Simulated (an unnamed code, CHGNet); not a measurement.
Ladder of methods for the c axis length of 1T (CdI2-type) PtSe2

Reference value: 5.074 Å (measured, temperature not stated, zero-point anharmonic expansion removed (computed with revB86b-DF2); no thermal correction; as tabulated in Björkman (2014), arXiv:1406.2436).

Q: What do CHGNet-r²SCAN, LDA, PBE, PBE-D3(BJ), rVV10, r²SCAN-D4, HSE06-D3(BJ) give, and how far is each from the reference?

A: 
| level (code) | value (Å) | difference (%) |
|---|---|---|
| CHGNet-r²SCAN | 5.479 | +7.98 |
| LDA (unnamed code) | 4.762 | -6.15 |
| PBE (unnamed code) | 6.475 | +28 |
| PBE-D3(BJ) (unnamed code) | 4.820 | -5.01 |
| rVV10 (unnamed code) | 5.162 | +1.73 |
| r²SCAN-D4 (unnamed code) | 5.394 | +6.31 |
| HSE06-D3(BJ) (unnamed code) | 4.793 | -5.54 |

The reference's temperature isn't stated, so close values are not ranked against it. Off by more than 1.75 %, or 2.45 % on the side where a correction would as a rule narrow the miss (bounds picked here): PBE (+28 %), CHGNet-r²SCAN (+7.98 %), r²SCAN-D4 (+6.31 %), LDA (-6.15 %), HSE06-D3(BJ) (-5.54 %), PBE-D3(BJ) (-5.01 %).

The reference isn't brought to a static lattice, while the calculations are for one, so the differences are not the levels' errors alone.  Density-functional levels without +SOC have no spin–orbit coupling. LDA: LDA has no dispersion term either, though it tends to give short spacings of layers, chains or molecules. PBE: for a layered or molecular solid the relaxed cell lies over 5 % above the published volume, where the minimum can be shallow. PBE: the cell comes from a level without a dispersion term, which matters for the spacing of layers, chains or molecules. Cutoffs and k meshes differ between the levels. The unnamed code's density-functional and Hartree–Fock values are scalar-relativistic unless marked +SOC, with PAW data made under PBE.

Machine-learned potentials (CHGNet-r²SCAN) are trained on DFT data: a solid inside that data is no test of them.

Differences are worked out from the printed values.

The unnamed code is a program for electronic structure.
